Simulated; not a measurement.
Values for one crystal, relaxed and computed with PBEsol in a plane-wave PAW code; other levels are named.

```yaml
volume_per_atom: 25.73 Å³
electronic_character: no gap, with almost no states at the Fermi level (zero-gap or semimetallic)
Poisson's ratio: 0.24
debye_temperature_from_the_elastic_constants: 225 K
hill_bulk_and_shear_moduli: 40.2 and 25.7 GPa
Gap with spin–orbit coupling: none (metallic)
mechanical_stability: stable (all eigenvalues of C positive)
```

Question: Which compound is it?
A) SnSe, Pnma (Sn on 4c, Se on 4c)
B) SnGe, Pmma (Ge on 2e, Ge on 2f, Sn on 2e, Sn on 2f)
C) Cs2SnI6, Fm-3m (I on 24e, Cs on 8c, Sn on 4a)
D) NiSe, NiAs type

Answer: A, SnSe, Pnma (Sn on 4c, Se on 4c)

The cell was relaxed with PBEsol under the symmetry of its start. The volume moved by 32 % from the start of the relaxation. The measured gap is 0.91 eV (compiled measured gap; kind and temperature not stated; temperature not stated; as given in Manish Kothakonda, Aaron D. Kaplan, Eric B. Isaacs et al., ACS Materials Au (2022), arXiv:2208.02841), which this level misses. As this level gives no gap, shear constants depend on the k-mesh and smearing (Fermi–Dirac, 0.1 eV here). Scalar-relativistic: spin–orbit coupling is off unless named, which matters more the heavier the elements.

Potentials: the later of the program's two PAW sets.
